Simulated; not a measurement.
# AlBH₂ (triplet): from Hartree-Fock to the top rungs, cc-pVDZ, part 2 of 2

Gaussian basis; cc-pVDZ, core rule «outside noble gas», up to 6 orbitals frozen. The steps go on from the part before.

### Step 9. CCSDTQ on ROHF

in.yaml reads:

```yaml
crystal:
  periodic: [false, false, false]
  atoms:
    - {symbol: B, position_ang: [0.000000, 0.000000, 1.731547]}
    - {symbol: Al, position_ang: [0.000000, 0.000000, -0.588094]}
    - {symbol: H, position_ang: [0.000000, -1.367107, -1.414802]}
    - {symbol: H, position_ang: [0.000000, 1.367107, -1.414802]}
basis:
  gaussian: {orbitals: cc-pVDZ}
magnetization: {spin_polarized: false, initial_magnetization: 2}
correlation: {method: ccsdtq, electrons: outside_noble_gas}
```

Started as:

```bash
> dft run in.yaml --threads 2 --pin off --events-out ev --progress --plain --max-ram 24576MiB --backend cuda --devices 0, --max-vram 18GiB
```

The program printed:

```text
Functional definition: HF
  name "HF"
  cite "Fock, Z. Phys. 61, 126 (1930) doi:10.1007/BF01340294"
  parent pbe
  exchange = exact_x
  correlation = 0
777 factors; integrals over basis functions are off by at most 2.3e-7 eV
mean field evaluation 1: about -7280.0903 eV, gradient 9.5e0 eV
mean field evaluation 2: about -7280.1133 eV, gradient 9.6e0 eV
mean field evaluation 4: about -7281.8668 eV, gradient 2.3e0 eV
mean field evaluation 8: about -7282.1000 eV, gradient 6.8e-1 eV
mean field evaluation 16: about -7282.1247 eV, gradient 2.8e-6 eV
mean field evaluation 32: about -7281.8387 eV, gradient 5.6e-5 eV
mean field evaluation 64: about -7277.1393 eV, gradient 1.1e1 eV
mean field evaluation 96: about -7281.8387 eV, gradient 5.4e-4 eV
mean field evaluation 128: about -7278.4106 eV, gradient 6.5e-3 eV
mean field evaluation 160: about -7276.7801 eV, gradient 1.1e-3 eV
mean field evaluation 192: about -7278.4106 eV, gradient 3.2e-2 eV
mean field evaluation 224: about -7277.8017 eV, gradient 6.8e-3 eV
mean field evaluation 256: about -7278.4072 eV, gradient 5.3e-1 eV
mean field evaluation 288: about -7277.4829 eV, gradient 5.4e0 eV
mean field evaluation 320: about -7280.0895 eV, gradient 8.5e-4 eV
mean field -7282.12473306 eV, -267.6131479384 hartree, gradient 2.8e-6 eV, S^2 2.000000; 8 other end points of the search recorded, 0 dependent functions left out
mean field evaluation 352: about -7282.0363 eV, gradient 1.1e0 eV
determinant -7282.12473306 eV, -267.6131479384 hartree, with singles and doubles -7285.94303530 eV, -267.7534679579 hartree
determinant -7281.83873590 eV, -267.6026377367 hartree, with singles and doubles -7285.55253786 eV, -267.7391174414 hartree
determinant -7280.08948559 eV, -267.5383539736 hartree, with singles and doubles -7284.24869581 eV, -267.6912021299 hartree
determinant -7282.12473306 eV, -267.6131479384 hartree, with singles and doubles -7285.94311604 eV, -267.7534709248 hartree
determinant -7281.83873590 eV, -267.6026377367 hartree, with singles and doubles -7285.55276358 eV, -267.7391257366 hartree
6 core orbitals not correlated: weight in the atoms' cores, before any rotation towards them, 1.000 or more for the frozen orbitals, at most 0.000 for the correlated occupied ones
reference -7282.12473306 eV, -267.6131479384 hartree; 5, 3 occupied and 31, 33 virtual orbitals, 777 factors
second order -2.78470339 eV of doubles, -0.04236233 eV of singles
cycle   1  -3.47471211 eV  change   -6.5e-1 eV  update   7.8e-2
cycle   2  -3.85637268 eV  change   -3.8e-1 eV  update   4.2e-2
cycle   3  -3.91537520 eV  change   -5.9e-2 eV  update   2.4e-2
cycle   4  -3.96280669 eV  change   -4.7e-2 eV  update   1.5e-2
cycle   5  -3.96566733 eV  change   -2.9e-3 eV  update   6.5e-3
cycle   6  -3.96347880 eV  change    2.2e-3 eV  update   3.8e-3
cycle   7  -3.96337946 eV  change    9.9e-5 eV  update   1.5e-3
cycle   8  -3.96460589 eV  change   -1.2e-3 eV  update   9.0e-4
cycle   9  -3.96473896 eV  change   -1.3e-4 eV  update   5.8e-4
cycle  10  -3.96450725 eV  change    2.3e-4 eV  update   6.0e-4
cycle  11  -3.96447844 eV  change    2.9e-5 eV  update   5.1e-4
cycle  12  -3.96449719 eV  change   -1.9e-5 eV  update   1.9e-4
cycle  13  -3.96452104 eV  change   -2.4e-5 eV  update   8.5e-5
cycle  14  -3.96454948 eV  change   -2.8e-5 eV  update   3.9e-5
cycle  15  -3.96455833 eV  change   -8.9e-6 eV  update   2.0e-5
cycle  16  -3.96455773 eV  change    6.0e-7 eV  update   1.6e-5
cycle  17  -3.96455629 eV  change    1.4e-6 eV  update   8.4e-6
cycle  18  -3.96455689 eV  change   -6.0e-7 eV  update   4.9e-6
cycle  19  -3.96455791 eV  change   -1.0e-6 eV  update   1.9e-6
cycle  20  -3.96455885 eV  change   -9.5e-7 eV  update   1.5e-6
cycle  21  -3.96455914 eV  change   -2.9e-7 eV  update   5.2e-7
Total energy: -7286.08929220 eV, -267.7588427997 hartree
```

It took 32 s on 1 × H100 (card shared with other runs) with 2 threads of AMD EPYC 7R13, shared host; peak host memory 0.85 GiB.

From the report: correlation -3.9646 eV; T1 0.042; largest double amplitude 0.08.

### Step 10. CCSDTQ on UHF

Edit in.yaml of step 9 so:

```diff
@@ -9,3 +9,3 @@
   gaussian: {orbitals: cc-pVDZ}
-magnetization: {spin_polarized: false, initial_magnetization: 2}
+magnetization: {spin_polarized: true, initial_magnetization: 2}
 correlation: {method: ccsdtq, electrons: outside_noble_gas}
```

The command is unchanged.

The program printed:

```text
Functional definition: HF
  name "HF"
  cite "Fock, Z. Phys. 61, 126 (1930) doi:10.1007/BF01340294"
  parent pbe
  exchange = exact_x
  correlation = 0
777 factors; integrals over basis functions are off by at most 2.3e-7 eV
mean field evaluation 1: about -7280.2006 eV, gradient 8.6e0 eV
mean field evaluation 2: about -7280.2264 eV, gradient 8.6e0 eV
mean field evaluation 4: about -7281.9407 eV, gradient 2.0e0 eV
mean field evaluation 8: about -7282.1909 eV, gradient 1.8e-1 eV
mean field evaluation 16: about -7280.2003 eV, gradient 8.6e0 eV
mean field evaluation 32: about -7281.9030 eV, gradient 1.9e-5 eV
mean field evaluation 64: about -7281.9030 eV, gradient 1.6e-3 eV
mean field evaluation 96: about -7280.5311 eV, gradient 4.5e-2 eV
mean field evaluation 128: about -7281.9026 eV, gradient 1.1e-1 eV
mean field evaluation 160: about -7280.3189 eV, gradient 1.1e0 eV
mean field evaluation 192: about -7281.8579 eV, gradient 2.8e-1 eV
mean field evaluation 224: about -7280.3429 eV, gradient 1.3e0 eV
mean field evaluation 256: about -7278.1694 eV, gradient 2.0e-2 eV
mean field -7282.19239897 eV, -267.6156346148 hartree, gradient 4.0e-6 eV, S^2 2.007780; 8 other end points of the search recorded, 0 dependent functions left out
determinant -7282.19239897 eV, -267.6156346148 hartree, with singles and doubles -7285.94653894 eV, -267.7535967140 hartree
determinant -7281.90302543 eV, -267.6050003335 hartree, with singles and doubles -7285.55568634 eV, -267.7392331459 hartree
determinant -7280.53119531 eV, -267.5545865063 hartree, with singles and doubles -7284.21219891 eV, -267.6898608937 hartree
determinant -7282.19239897 eV, -267.6156346148 hartree, with singles and doubles -7285.94670158 eV, -267.7536026909 hartree
determinant -7281.90302543 eV, -267.6050003335 hartree, with singles and doubles -7285.55598017 eV, -267.7392439439 hartree
6 core orbitals not correlated: weight in the atoms' cores, before any rotation towards them, 1.000 or more for the frozen orbitals, at most 0.000 for the correlated occupied ones
reference -7282.19239897 eV, -267.6156346148 hartree; 5, 3 occupied and 31, 33 virtual orbitals, 777 factors
second order -2.76720791 eV of doubles, -0.00000000 eV of singles
cycle   1  -3.41424843 eV  change   -6.5e-1 eV  update   7.7e-2
cycle   2  -3.79442849 eV  change   -3.8e-1 eV  update   4.0e-2
cycle   3  -3.84875736 eV  change   -5.4e-2 eV  update   2.2e-2
cycle   4  -3.89330734 eV  change   -4.5e-2 eV  update   1.4e-2
cycle   5  -3.89776439 eV  change   -4.5e-3 eV  update   6.6e-3
cycle   6  -3.89645517 eV  change    1.3e-3 eV  update   3.8e-3
cycle   7  -3.89634874 eV  change    1.1e-4 eV  update   1.5e-3
cycle   8  -3.89736603 eV  change   -1.0e-3 eV  update   8.7e-4
cycle   9  -3.89744148 eV  change   -7.5e-5 eV  update   5.7e-4
cycle  10  -3.89717596 eV  change    2.7e-4 eV  update   6.0e-4
cycle  11  -3.89713019 eV  change    4.6e-5 eV  update   5.0e-4
cycle  12  -3.89715105 eV  change   -2.1e-5 eV  update   1.8e-4
cycle  13  -3.89717689 eV  change   -2.6e-5 eV  update   8.4e-5
cycle  14  -3.89721029 eV  change   -3.3e-5 eV  update   4.1e-5
cycle  15  -3.89722121 eV  change   -1.1e-5 eV  update   2.0e-5
cycle  16  -3.89722154 eV  change   -3.3e-7 eV  update   1.6e-5
cycle  17  -3.89722010 eV  change    1.4e-6 eV  update   8.4e-6
cycle  18  -3.89722039 eV  change   -2.9e-7 eV  update   5.2e-6
cycle  19  -3.89722115 eV  change   -7.6e-7 eV  update   2.2e-6
cycle  20  -3.89722199 eV  change   -8.4e-7 eV  update   1.4e-6
cycle  21  -3.89722229 eV  change   -3.0e-7 eV  update   5.5e-7
Total energy: -7286.08962126 eV, -267.7588548924 hartree
```

It took 49 s on 1 × H100 (card shared with other runs) with 2 threads of AMD EPYC 7R13, shared host; peak host memory 0.85 GiB.

From the report: ⟨S²⟩ of the determinant 2.008 (pure triplet: 2.00); correlation -3.8972 eV; T1 0.036; largest double amplitude 0.08.

### Step 11. CASSCF and MRCISD+Q, 8 electrons in 10 orbitals

Edit in.yaml of step 10 so:

```diff
@@ -9,3 +9,3 @@
   gaussian: {orbitals: cc-pVDZ}
-magnetization: {spin_polarized: true, initial_magnetization: 2}
-correlation: {method: ccsdtq, electrons: outside_noble_gas}
+magnetization: {spin_polarized: false, initial_magnetization: 2}
+correlation: {method: fic_mrcisd_q, electrons: outside_noble_gas, active_space: {window: {electrons: 8, orbitals: 10}, shells: [{species: Al, l: s, shell: 3}, {species: Al, l: p, shell: 3}, {species: B, l: s, shell: 2}, {species: B, l: p, shell: 2}, {species: H, l: s, shell: 1}]}}
```

Launched as before.

The program printed:

```text
Functional definition: HF
  name "HF"
  cite "Fock, Z. Phys. 61, 126 (1930) doi:10.1007/BF01340294"
  parent pbe
  exchange = exact_x
  correlation = 0
777 factors; integrals over basis functions are off by at most 2.3e-7 eV
mean field evaluation 1: about -7280.0903 eV, gradient 9.5e0 eV
mean field evaluation 2: about -7280.1133 eV, gradient 9.6e0 eV
mean field evaluation 4: about -7281.8668 eV, gradient 2.3e0 eV
mean field evaluation 8: about -7282.1000 eV, gradient 6.8e-1 eV
mean field evaluation 16: about -7282.1247 eV, gradient 2.8e-6 eV
mean field evaluation 32: about -7281.9809 eV, gradient 5.9e-1 eV
mean field evaluation 64: about -7280.0860 eV, gradient 5.7e0 eV
mean field -7282.12473306 eV, -267.6131479384 hartree, gradient 2.8e-6 eV, S^2 2.000000; 7 other end points of the search recorded, 0 dependent functions left out
reference -7282.12473306 eV, -267.6131479384 hartree; 11, 9 occupied and 31, 33 virtual orbitals, 777 factors
state -7283.90092252 eV, -267.6784216972 hartree
contracted CI cycle   1: correlation 0.00000000 eV, 0.0000000000 hartree, residual 9.96e0 eV
contracted CI cycle   2: correlation -1.97506509 eV, -0.0725823032 hartree, residual 2.10e0 eV
contracted CI cycle   3: correlation -2.06676233 eV, -0.0759521148 hartree, residual 5.02e-1 eV
contracted CI cycle   4: correlation -2.07159342 eV, -0.0761296538 hartree, residual 1.18e-1 eV
contracted CI cycle   5: correlation -2.07185049 eV, -0.0761391012 hartree, residual 2.70e-2 eV
contracted CI cycle   6: correlation -2.07186435 eV, -0.0761396106 hartree, residual 6.82e-3 eV
contracted CI cycle   7: correlation -2.07186523 eV, -0.0761396429 hartree, residual 1.75e-3 eV
contracted CI cycle   8: correlation -2.07186529 eV, -0.0761396452 hartree, residual 4.94e-4 eV
state -7283.90092252 eV, -267.6784216972 hartree; corrected -7286.08115922 eV, -267.7585439180 hartree
Total energy: -7286.08115922 eV, -267.7585439180 hartree
Checks for a lower state left out: starts, orbital_swaps
```

It took 12 s on 1 × H100 (card shared with other runs) with 2 threads of AMD EPYC 7R13, shared host; peak host memory 0.87 GiB.

From the report: 11,000 determinants; active occupations 1.98, 1.97, 1.93, 1.00, 0.99, 0.04, 0.04, 0.03, 0.02, 0.02.

### Step 12. CASSCF and NEVPT2, 8 electrons in 10 orbitals

in.yaml reads:

```yaml
crystal:
  periodic: [false, false, false]
  atoms:
    - {symbol: B, position_ang: [0.000000, 0.000000, 1.731547]}
    - {symbol: Al, position_ang: [0.000000, 0.000000, -0.588094]}
    - {symbol: H, position_ang: [0.000000, -1.367107, -1.414802]}
    - {symbol: H, position_ang: [0.000000, 1.367107, -1.414802]}
basis:
  gaussian: {orbitals: cc-pVDZ}
magnetization: {spin_polarized: false, initial_magnetization: 2}
correlation: {method: sc_nevpt2, electrons: outside_noble_gas, active_space: {window: {electrons: 8, orbitals: 10}, shells: [{species: Al, l: s, shell: 3}, {species: Al, l: p, shell: 3}, {species: B, l: s, shell: 2}, {species: B, l: p, shell: 2}, {species: H, l: s, shell: 1}]}}
```

Started as:

```bash
> dft run in.yaml --threads 1 --pin off --events-out ev --progress --plain --max-ram 4096MiB --backend cpu
```

The program printed:

```text
Functional definition: HF
  name "HF"
  cite "Fock, Z. Phys. 61, 126 (1930) doi:10.1007/BF01340294"
  parent pbe
  exchange = exact_x
  correlation = 0
777 factors; integrals over basis functions are off by at most 2.3e-7 eV
mean field evaluation 1: about -7280.0903 eV, gradient 9.5e0 eV
mean field evaluation 2: about -7280.1133 eV, gradient 9.6e0 eV
mean field evaluation 4: about -7281.8668 eV, gradient 2.3e0 eV
mean field evaluation 8: about -7282.1000 eV, gradient 6.8e-1 eV
mean field evaluation 16: about -7282.1247 eV, gradient 2.8e-6 eV
mean field evaluation 32: about -7281.9809 eV, gradient 5.9e-1 eV
mean field evaluation 64: about -7281.8387 eV, gradient 9.6e-5 eV
mean field -7282.12473306 eV, -267.6131479384 hartree, gradient 2.8e-6 eV, S^2 2.000000; 7 other end points of the search recorded, 0 dependent functions left out
reference -7282.12473306 eV, -267.6131479384 hartree; 11, 9 occupied and 31, 33 virtual orbitals, 777 factors
state -7283.90092252 eV, -267.6784216972 hartree
state -7283.90092252 eV, -267.6784216972 hartree; corrected -7285.39123107 eV, -267.7331895262 hartree
Total energy: -7285.39123107 eV, -267.7331895262 hartree
Checks for a lower state left out: starts, orbital_swaps
```

Run time: 4.2 s. Hardware: 1 thread of AMD EPYC 7R13, shared host.

From the report: 11,000 determinants; active occupations 1.98, 1.97, 1.93, 1.00, 0.99, 0.04, 0.04, 0.03, 0.02, 0.02.

### Step 13. How many determinants matter

Natural occupations of the CASSCF valence state about the gap (report; correlated orbitals 1 to 10): 1.980, 1.970, 1.933, 0.997, 0.988, 0.037, 0.036, 0.025, 0.017, 0.017. The count of effectively unpaired electrons, Σ n²(2 − n)², is 2.04; a single determinant of this spin has 2.

### Step 14. The ladder

The yardstick is UCCSDTQ, where the cluster series has nearly closed. Rows without a time are mean-field rows or come out of runs for another level: lower rungs of the coupled-cluster runs, CASSCF and MRCISD of the multireference runs, or the Hartree-Fock search.

Differences are taken before rounding.

```csv
method,energy from the lowest ROHF (meV),from UCCSDTQ (meV),time
ROHF,0.0,+3964.9,
UHF,-67.7,+3897.3,
RMP2,-2827.0,+1137.9,
UMP2,-2834.8,+1130.1,
CISD,-3594.5,+370.4,1.2 s
RCCSD,-3818.4,+146.5,
UCCSD,-3822.0,+143.0,
RCCSD(T),-3918.5,+46.4,2.4 s
UCCSD(T),-3919.2,+45.7,2.5 s
BCCD(T),-3922.4,+42.5,2.7 s
RCCSDT,-3958.0,+6.9,
UCCSDT,-3958.5,+6.4,
RCCSDT(Q),-3962.9,+2.0,12 s
UCCSDT(Q),-3963.4,+1.6,10 s
RCCSDTQ,-3964.6,+0.3,32 s (GPU)
UCCSDTQ,-3964.9,0,49 s (GPU)
CASSCF valence,-1776.2,+2188.7,
NEVPT2 valence,-3266.5,+698.4,4.2 s
MRCISD valence,-3848.1,+116.8,
MRCISD+Q valence,-3956.5,+8.5,12 s (GPU)
```

Some runs used a GPU and others CPU threads alone; cost is compared among the CPU runs only.

Among the levels timed on like hardware, those that no quicker one beats, quickest first: CISD (1.2 s, +370.4 meV); RCCSD(T) (2.4 s, +46.4 meV); UCCSD(T) (2.5 s, +45.7 meV); BCCD(T) (2.7 s, +42.5 meV); UCCSDT(Q) (10 s, +1.6 meV).

### Step 15. Summary of results

This closing draws on all 2 parts.

| quantity | value |
| --- | --- |
| UCCSDTQ from the ROHF energy | -3.9649 eV |
| RMP2 from UCCSDTQ | +1137.9 meV |
| UMP2 from UCCSDTQ | +1130.1 meV |
| RCCSD from UCCSDTQ | +146.5 meV |
| RCCSD(T) from UCCSDTQ | +46.4 meV |
| UCCSD(T) from UCCSDTQ | +45.7 meV |
| RCCSDT(Q) from UCCSDTQ | +2.0 meV |
| UCCSDT(Q) from UCCSDTQ | +1.6 meV |
| NEVPT2 valence from UCCSDTQ | +698.4 meV |
| MRCISD+Q valence from UCCSDTQ | +8.5 meV |
| levels within 1 kcal/mol (43 meV) | BCCD(T), RCCSDT, UCCSDT, RCCSDT(Q), UCCSDT(Q), RCCSDTQ, MRCISD+Q valence |
| T1 diagnostic | 0.037 |
| effectively unpaired electrons | 2.04 |

RCCSD(T) misses by +46.4 meV, 1.2 % of the correlation energy. One determinant dominates. Of the multireference levels listed MRCISD+Q valence comes nearest in total energy (+8.5 meV), which doesn't show that its space is the better one. These misses are within one basis, not against nature; the frozen cores of restricted and unrestricted runs differ, which can shift their rows.

With open shells the CI space here admits some higher excitations, so it is larger than plain CISD.

UCCSDT(Q) reaches 1.6 meV from the reference in 10 s; the quickest level in the cost chart, CISD, takes 1.2 s and misses by 370.4 meV.
